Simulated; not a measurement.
Rock-salt BaSe was calculated with PBE-D4 (plane waves, PAW).

Settings: plane-wave cutoff 520 eV, 10×10×10 k mesh, Fermi–Dirac smearing 0.01 eV, scalar-relativistic PAW data made under PBE.

Properties against volume:

```json
[
 {"V (Å³/atom)": "33.632", "P (GPa)": "2.73", "direct gap at Γ (eV)": "3.430", "smallest gap on the k mesh (eV)": "1.864"},
 {"V (Å³/atom)": "34.348", "P (GPa)": "1.72", "direct gap at Γ (eV)": "3.330", "smallest gap on the k mesh (eV)": "1.904"},
 {"V (Å³/atom)": "35.063", "P (GPa)": "0.81", "direct gap at Γ (eV)": "3.236", "smallest gap on the k mesh (eV)": "1.941"},
 {"V (Å³/atom)": "35.779", "P (GPa)": "0.00", "direct gap at Γ (eV)": "3.145", "smallest gap on the k mesh (eV)": "1.975"},
 {"V (Å³/atom)": "36.495", "P (GPa)": "-0.73", "direct gap at Γ (eV)": "3.058", "smallest gap on the k mesh (eV)": "2.007"},
 {"V (Å³/atom)": "37.210", "P (GPa)": "-1.38", "direct gap at Γ (eV)": "2.975", "smallest gap on the k mesh (eV)": "2.035"},
 {"V (Å³/atom)": "37.926", "P (GPa)": "-1.97", "direct gap at Γ (eV)": "2.895", "smallest gap on the k mesh (eV)": "2.062"}
]
```

The fundamental gap (1.98 eV at the equilibrium volume, with added k points) lies elsewhere than Γ–Γ.

Measured, for comparison: band gap 3.42 eV (2 K, zero-point motion not removed, indirect Γ–X, single crystal, as cited; as tabulated in Sobolev et al. (2017), doi:10.1007/s10812-017-0427-1).

Spin–orbit coupling is not included.
